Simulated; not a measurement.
# AlH3O (triplet): inputs that go wrong

2 inputs are run for AlH3O (triplet) as typed; the log has to tell whether the result can be used and what must change.

Method: the settings change from run to run; program: unnamed code, Gaussian basis.

30 further runs of the same task are left out: 11 for a known fault of the program, 7 that didn't finish, 12 set aside as unsound or not needed.

## 1. The geometry

The geometry is a PBE0/def2-TZVP stationary point (not a proven minimum).

5 atoms, charge 0, spin multiplicity 3.

Atoms are counted from 1 here; the program's logs count them from 0.

Bond lengths: Al1–O2 1.705 Å, Al1–H3 1.840 Å, Al1–H4 1.840 Å, O2–H5 0.954 Å. Angles: O2–Al1–H3 78.2°, O2–Al1–H4 78.2°, H3–Al1–H4 156.4°, Al1–O2–H5 180.0°.

## 2. Try 1

Input file in.yaml:

```yaml
crystal:
  periodic: [false, false, false]
  atoms:
    - {symbol: Al, position_ang: [0.000000, 0.000000, 0.667829]}
    - {symbol: O, position_ang: [0.000000, 0.000000, -1.037569]}
    - {symbol: H, position_ang: [0.000000, 1.801583, 0.292106]}
    - {symbol: H, position_ang: [0.000000, -1.801583, 0.292106]}
    - {symbol: H, position_ang: [0.000000, 0.000000, -1.991619]}
basis:
  gaussian: {orbitals: 6-31G}
magnetization: {spin_polarized: false, initial_magnetization: 2}
correlation: {method: fic_mrcisd_q, electrons: valence, active_space: {window: {electrons: 2, orbitals: 3}, states: [{multiplicity: 3, weights: [1, 1, 1, 0.5]}], root: 3}}
scf: {lower_state_search: full}
```

On the command line:

```console
dft run in.yaml --threads 1 --pin off --events-out ev --progress --plain --max-ram 2393MiB
```

Standard output:

```text
Functional definition: HF
  name "HF"
  cite "Fock, Z. Phys. 61, 126 (1930) doi:10.1007/BF01340294"
  parent pbe
  exchange = exact_x
  correlation = 0
571 factors; integrals over basis functions are off by at most 1.1e-7 eV
mean field evaluation 1: about -8659.2277 eV, gradient 3.3e1 eV
mean field evaluation 2: about -8659.2334 eV, gradient 3.3e1 eV
mean field evaluation 4: about -8661.5990 eV, gradient 2.9e0 eV
mean field evaluation 8: about -8661.7414 eV, gradient 2.7e-1 eV
mean field evaluation 16: about -8656.0597 eV, gradient 3.2e1 eV
mean field evaluation 32: about -8659.0149 eV, gradient 1.5e-5 eV
mean field evaluation 64: about -8661.6328 eV, gradient 2.2e0 eV
mean field evaluation 96: about -8619.4357 eV, gradient 1.4e2 eV
mean field evaluation 128: about -8661.7422 eV, gradient 7.5e-7 eV
mean field evaluation 160: about -8661.7422 eV, gradient 4.7e-4 eV
mean field -8661.74221802 eV, -318.3131553725 hartree, gradient 2.3e-6 eV, S^2 2.000000; 15 other end points of the search recorded, 0 dependent functions left out
reference -8661.74221802 eV, -318.3131553725 hartree; 13, 11 occupied and 15, 17 virtual orbitals, 571 factors
Error: 4 states are sought, and the space of determinants holds 3 states of this symmetry and spin
```

Wall time 0.72 s (1 thread of Arm Neoverse V1, shared host).

Diagnosis: The run stopped with an error. It says: «4 states are sought, and the space of determinants holds 3 states of this symmetry and spin». Cure: ask for fewer states or enlarge the space.

## 3. Try 2

Input file in.yaml:

```yaml
crystal:
  periodic: [false, false, false]
  atoms:
    - {symbol: Al, position_ang: [0.050000, 0.300000, -0.987569]}
    - {symbol: O, position_ang: [0.000000, 0.000000, -1.037569]}
    - {symbol: H, position_ang: [0.000000, 1.801583, 0.292106]}
    - {symbol: H, position_ang: [0.000000, -1.801583, 0.292106]}
    - {symbol: H, position_ang: [0.000000, 0.000000, -1.991619]}
basis:
  gaussian: {orbitals: cc-pVDZ}
magnetization: {spin_polarized: false, initial_magnetization: 2}
correlation: {method: sc_nevpt2, electrons: outside_noble_gas, active_space: {window: {electrons: 4, orbitals: 3}}}
```

Launched as before.

Standard output (excerpt; [...] marks lines left out):

```text
Functional definition: HF
  name "HF"
  cite "Fock, Z. Phys. 61, 126 (1930) doi:10.1007/BF01340294"
  parent pbe
[...]
444 factors; integrals over basis functions are off by at most 1.1e-3 eV
[...]
a density is far from that of the atoms, so the factors are made again for it
503 factors; integrals over basis functions are off by at most 6.3e-4 eV
[...]
mean field -7519.91813721 eV, -276.3518943591 hartree, gradient 2.8e-6 eV, S^2 2.000000; 3 other end points of the search recorded, 0 dependent functions left out
reference -7519.91813721 eV, -276.3518943591 hartree; 13, 11 occupied and 34, 36 virtual orbitals, 503 factors
state -7519.91813721 eV, -276.3518943591 hartree
state -7519.91813721 eV, -276.3518943591 hartree; corrected -7524.48897237 eV, -276.5198694527 hartree
WARN: 1 active orbitals are nearly empty or full. The corrections depend on them more than the energy does, and are more stable in an active space without them
Total energy: -7524.48897237 eV, -276.5198694527 hartree
```

Run time: 2.7 s. Hardware: 1 thread of Arm Neoverse V1, shared host.

What is wrong: The run converged, which proves nothing about the input. One atom lies on top of another. The shortest distance is 0.31 Å, against 0.95 Å in the geometry of step 1. Its energy belongs to another geometry. Cure: restore its position.

## 4. Summary

| try | level | ended | cause | time |
| --- | --- | --- | --- | --- |
| 1 | MRCISD+Q(2,3)/6-31G | stopped by an error | 4 states are sought, and the space of determinants holds 3 states of this symmetry and spin | 0.72 s |
| 2 | NEVPT2(4,3)/cc-pVDZ | converged | one atom lies on top of another | 2.7 s |

1 stopped by an error, 1 converged. The input that converges on a wrong geometry or spin is the dangerous one: no error points at it, so geometry and ⟨S²⟩ have to be checked.
